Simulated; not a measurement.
For rock-salt SrTe, PBE-D4 (plane waves, PAW) gives:

| Quantity | Value |
|---|---|
| lattice constant a | 6.627 Å |
| enthalpy of formation | -1.743 eV/atom |

Q: What does HSE06 (PAW) give for the same quantities?

A: 
- lattice constant a: 6.695 Å (grows by 1.0 %)
- formation enthalpy: -1.957 eV/atom (moves by -0.214 eV/atom)

For comparison: lattice constant a 6.659 Å (measured, temperature not stated, not corrected to a static lattice, our sources range from 6.640 to 6.659; as tabulated in Roshan et al. (2021), arXiv:2110.13857).

Changes are worked out from the printed values.

Unless a cell is named, each level is at its own relaxed cell (PBE-D4 36.37, HSE06 37.51 Å³/atom).

Levels without +SOC leave out spin–orbit coupling, which shifts energies and cells of such heavy elements.

Caveats: a distance lies near a switch of the dispersion term, which can move the cell (PBE-D4); exact exchange on metals is sensitive to the k mesh and can open a false gap (HSE06). The program's density-functional and Hartree–Fock values are scalar-relativistic unless marked +SOC, with PAW data made under PBE.
